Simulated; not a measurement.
Band gap of fluorite SrCl2 at the measured cell as the share of exact exchange is varied in the full-range PBE0 form (plane-wave PAW, no spin–orbit coupling; the standard share is 25 %).

```
exact exchange (%)  gap (eV)
------------------  --------
5                       5.74
15                      6.54
35                      8.17
75                     11.51
```

### Question
Fit a straight line to the open gaps and predict the gap at 60 % exact exchange.

### Answer
With x the share in % and y the gap in eV: means 32.5 and 7.990; the least-squares slope, Σ(Δx Δy) / Σ(Δx²), is 0.0825 eV per %. At x = 60: 7.990 + 0.0825 × (60 − 32.5) = 10.26 eV. The run gives 10.25 eV.

The reference gap, 7.5 eV (measured, temperature not stated, not corrected to a static lattice; as tabulated in Aguado et al. (1999), arXiv:cond-mat/9901145), is met at about 27 %; that share is tuned to the measurement and also absorbs what the calculation leaves out.
